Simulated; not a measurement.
InAs:
Space group F-43m (No. 216); a = b = c = 6.087 Å, α = β = γ = 90.00°

| atom | site | symmetry | x | y | z |
|---|---|---|---|---|---|
| In | 4d | -43m | 0.7500 | 0.7500 | 0.7500 |
| As | 4a | -43m | 0.0000 | 0.0000 | 0.0000 |
(The calculation used a cell of 2 atoms; values per cell refer to that cell.)

Relaxed with PBEsol. The unnamed program at the PBEsol level (PAW) gives no gap.

Q: What gap does HSE06 give on the same cell (PAW)?

A: 0.42 eV. The hybrid was solved on a coarser mesh and at special points; its gap is the smallest among all of these. On such a mesh it can open a false gap in a semimetal.

| k | v1 PBEsol | c1 PBEsol | v1 HSE06 | c1 HSE06 |
|---|---|---|---|---|
| Γ | 0.00 | 0.00 | 0.00 | 0.42 |
| X | -2.27 | 1.48 | ? | ? |
| L | -0.97 | 0.84 | ? | ? |
| W | -2.82 | 4.10 | ? | ? |
| K | -1.91 | 2.03 | ? | ? |

Q: Top valence (v1) and lowest conduction level (c1) in eV from each method's valence maximum (which need not be a listed point): supply the withheld HSE06 values.

A: 
- W, v1 HSE06: -3.01
- W, c1 HSE06: 4.97
- L, v1 HSE06: -1.04
- L, c1 HSE06: 1.59
- K, v1 HSE06: -2.06
- K, c1 HSE06: 2.75
- X, v1 HSE06: -2.46
- X, c1 HSE06: 2.14

Cost on shared cores: the PBEsol run (SCF on a 12×12×12 mesh, then bands and DOS) about 19 core-seconds (a rough figure), the HSE06 run (SCF on 6×6×6, then a few points) roughly 60 core-seconds; the tasks are unlike.

The PBEsol relaxation kept the symmetry of its start; phonons on a q-mesh show no instability. The measured gap is 0.44 eV (E0, Γ; static lattice; as given in arXiv:2302.06325), which this level misses. Scalar-relativistic: spin–orbit coupling is off unless named, which matters more the heavier the elements.

Potentials: the earlier of the program's two PAW sets. The files were generated under PBE; for other functionals the program regenerates the frozen cores, and for LDA and PBEsol the local potential too.
